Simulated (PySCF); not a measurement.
# H2O (water) at CISD/6-31G

What is the energy change on altering one bond length of H2O (water) at CISD/6-31G? The job is set up through a Python script.

Program for the calculation: PySCF 2.14.0.

8 further runs of the same task are left out: 8 set aside as unsound or not needed.

**Experimental background.**

The water molecule has been measured as vapour, isolated in solid neon, and enclosed singly in $\mathrm{C_{60}}$, where the cage alters its properties.

Infrared absorption of solid $\mathrm{H_2O@C_{60}}$ at 5 K puts the bending fundamental $\nu_2$ at $1569.2\ \mathrm{cm^{-1}}$ for ortho and $1571.0\ \mathrm{cm^{-1}}$ for para water, and the symmetric stretch $\nu_1$ at $3573.2$ and $3573.7\ \mathrm{cm^{-1}}$ respectively [2]. The antisymmetric stretch $\nu_3$, an average of two rovibrational lines, is $3659.6\ \mathrm{cm^{-1}}$ [2]. Combination bands lie at $5205.2$ ($\nu_2+\nu_3$), $6716.6$ ($2\nu_2+\nu_3$, 10 K) and $7065.8\ \mathrm{cm^{-1}}$ ($\nu_1+\nu_3$) [2]. The overtones $2\nu_2$, $3105.5\ \mathrm{cm^{-1}}$ at 10 K, and $2\nu_1$, $7027.0\ \mathrm{cm^{-1}}$, are estimates from para lines less their rotational energy [2]. Relative to free water, the cage lowers the bend and its overtone by 1.6% and the other frequencies by about 2.4% [2]. In solid neon at 6.5 K, a water band in the bending region appears at $1595.9\ \mathrm{cm^{-1}}$ [3]. Anharmonicity places the fundamentals of free water below its harmonic wavenumbers, by roughly $180\ \mathrm{cm^{-1}}$ for the stretches and $50\ \mathrm{cm^{-1}}$ for the bend, and the cage shift is additional.

The caged molecule also absorbs at $110\ \mathrm{cm^{-1}}$ through quantised motion of its centre of mass [2]. Fitted ground-state rotational constants, which absorb translation–rotation coupling, are $A=24.15\pm0.17$, $B=15.3\pm0.8$ and $C=8.48\pm0.07\ \mathrm{cm^{-1}}$ [2]. The dipole moment is $0.50\pm0.05$ D from infrared intensities, against $0.51\pm0.05$ D from earlier dielectric measurements [2]. Both are about a quarter of the free-molecule value, a reduction ascribed to the opposing dipole induced in the cage [2].

For $\mathrm{H_2{}^{17}O}$ vapour at 0.1–0.3 Pa, Lamb-dip spectroscopy gives $216698971.73\pm0.02$ MHz for the $1_{11}\leftarrow0_{00}$ line of the $(200)\leftarrow(000)$ overtone, with hyperfine structure removed [4]. This is a single rovibrational line, not the band origin. The $^{17}\mathrm{O}$ quadrupole coupling constants in the excited (200) state are $\chi_{aa}=-8.86\pm0.09$ and $\chi_{bb}=-1.86\pm0.14$ MHz, with $3\sigma$ uncertainties [4].

Electron impact gives an appearance energy of $12.6\pm0.5$ eV for $\mathrm{H_2O^+}$, measured on residual water from a copper carboxylate sample [5]. Emission from excited $\mathrm{H_2O^+}$ in high bending levels begins at $15.8\pm0.3$ eV, compared with an earlier $15.0\pm0.5$ eV [1]; these are not lowest ionisation energies.

Dissociation to $\mathrm{OH}(A\,^2\Sigma^+)$ has an emission threshold of $9.4\pm0.3$ eV, just above the thermochemical minimum, while an earlier measurement gave $9.0\pm0.3$ eV [1]. The two agree within their uncertainties. Balmer-$\alpha$ emission from the hydrogen fragment starts at $17.74\pm0.3$ eV, and emission from $\mathrm{OH^+}(A\,^3\Pi)$ at about $23.0\pm0.3$ eV [1]. The latter exceeds its thermochemical minimum by more than 1 eV, so it is better read as an onset of detectable emission than as a reaction energy.

Sources

[1] "Diagnostics of collisions between electrons and water molecules in near-ultraviolet and visible wavelengths" (2019, arXiv:1909.08878)
[2] "Infrared spectroscopy of endohedral water in C$_{60}$" (2021, arXiv:2102.06389)
[3] "Separate silicate and carbonaceous solids formed from mixed atomic and molecular species diffusing in neon ice" (2020, arXiv:2002.10728)
[4] "Hyperfine-Resolved Near-Infrared Spectra of H217O" (2021, doi:10.1021/acs.jpca.1c05681)
[5] "Electron interaction with copper(II) carboxylate compounds" (2018, doi:10.3762/bjnano.9.38)

The runs below aren't set against these values.

### Step 1. The molecule

H2O has 3 atoms, charge 0, and is taken as a singlet. SMILES: `O`. The coordinates come from a PBE0-D4/def2-TZVP relaxation.

Bond lengths: O1–H2 0.960 Å, O1–H3 0.960 Å. Angles: H2–O1–H3 105.1°.

### Step 2. The energy at CISD/6-31G

Contents of job.py:

```python
from pyscf import gto, scf, ci

molecule = gto.M(
    atom='''
O   -0.302700   0.200200  -0.140600
H    0.466500   0.548400   0.315300
H   -0.163800  -0.748600  -0.174700
''',
    max_memory=1860,
    verbose=3,
    basis='6-31g',
    charge=0,
)

mf = scf.RHF(molecule)
mf.conv_tol = 1e-10
mf.kernel()
if not mf.converged:
    mf = mf.newton().run(mf.mo_coeff, mf.mo_occ)

cisd = ci.CISD(mf, frozen=1)
cisd.kernel()
energy = cisd.e_tot
print('Final energy', energy)
```

Run with:

```sh
OMP_NUM_THREADS=1 python job.py
```

What it wrote:

```text
converged SCF energy = -75.9841486357841
E(RCISD) = -76.11349037043269  E_corr = -0.1293417346485874
Final energy -76.11349037043269
```

It took 0.55 s on 1 thread of Intel Xeon Platinum 8375C at 2.90GHz (Ice Lake), shared host; peak memory 0.1 GiB.

### Step 3. The distorted shape, same level

Contents of calc.py:

```python
from pyscf import gto, ci

system = gto.Mole()
system.atom = 'O -0.469374 1.338718 -0.099682; H 0.299826 1.686918 0.356218; H -0.163800 -0.748600 -0.174700'
system.charge = 0
system.verbose = 3
system.basis = '6-31g'
system.max_memory = 1860
system.build()

myscf = system.RHF()
myscf.conv_tol = 1e-10
myscf.kernel()
if not myscf.converged:
    myscf = myscf.newton().run(myscf.mo_coeff, myscf.mo_occ)

cisd = ci.CISD(myscf, frozen=1)
cisd.kernel()
e_final = cisd.e_tot
print(f'total energy: {e_final:.8f} hartree')
```

Run with:

```sh
OMP_NUM_THREADS=1 python calc.py
```

What it wrote:

```text
converged SCF energy = -75.7466586944224
E(RCISD) = -75.94811647979037  E_corr = -0.2014577853679827
total energy: -75.94811648 hartree
```

Wall time 0.64 s (1 thread of Intel Xeon Platinum 8375C at 2.90GHz (Ice Lake), shared host); peak memory 0.12 GiB.

### Step 4. Summary of results

Level: CISD/6-31G, 1 core orbital frozen.

```
                                                         quantity         value
                                        first shape: total energy  -76.11349 Eh
                first shape: dipole moment (Hartree–Fock density)        2.62 D
                 first shape: HOMO energy (Hartree–Fock orbitals)     -13.63 eV
                 first shape: LUMO energy (Hartree–Fock orbitals)       5.53 eV
               first shape: HOMO–LUMO gap (Hartree–Fock orbitals)      19.17 eV
          first shape: correlation energy (1 core orbital frozen)    -129.3 mEh
                                    distorted shape: total energy  -75.94812 Eh
            distorted shape: dipole moment (Hartree–Fock density)        2.44 D
             distorted shape: HOMO energy (Hartree–Fock orbitals)     -10.99 eV
             distorted shape: LUMO energy (Hartree–Fock orbitals)      -1.06 eV
           distorted shape: HOMO–LUMO gap (Hartree–Fock orbitals)       9.93 eV
      distorted shape: correlation energy (1 core orbital frozen)    -201.5 mEh
energy change with the O1–H3 bond stretched from 0.960 to 2.111 Å      4.500 eV
```

**Reading.** One bond (distorted shape) is far stretched, which a spin-restricted single reference describes badly; a broken-symmetry solution may lie lower. With the O1–H3 bond stretched from 0.960 to 2.111 Å the energy rises by 4.50 eV (434 kJ/mol). The first shape isn't relaxed at this level, so the change isn't measured from a minimum. A restricted reference can't describe the breaking bond well at this length. Mulliken charges (first shape) of the mean-field density run from -0.79 on O1 to +0.40 on H2.
